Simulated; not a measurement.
According to DFT-PBE with PAW potentials, TiPbO3 in the cubic perovskite structure (Pm-3m) relaxes to a = 3.966 Å. Pb has 12 nearest neighbours from 2.80 Å (cuboctahedral); Ti has 6 nearest neighbours from 1.98 Å (octahedral). Against the elements it lies at -2.25 eV/atom, with no fitted shifts.

The Kohn–Sham gap is 1.66 eV (smallest direct gap 1.66 eV). The valence maximum lies at X and the conduction minimum at Γ. The hole mass is 0.24, 0.77, 0.77 mₑ (principal values).

The bulk modulus is 1730 kbar.

Measured, for comparison: a (Å) 3.930 [0 K or low temperature; 0 K; as given in D. I. Bilc, R. Orlando, R. Shaltaf et al., Physical Review B (2008), arXiv:0805.0753] against 3.966. The calculation is for a static lattice.

This is a known high-temperature phase of the composition, computed here at zero pressure and temperature. The PBE relaxation kept the symmetry of its start; its stability against distortions is not shown here. The run is not spin-polarised. The program gave a warning on the electronic state, which may not be the lowest. The references are the lowest solids computed at this level, not always the standard phases (solids in place of the gases). Scalar-relativistic: spin–orbit coupling is off unless named, which matters more the heavier the elements.

Potentials: the later of the program's two PAW sets.
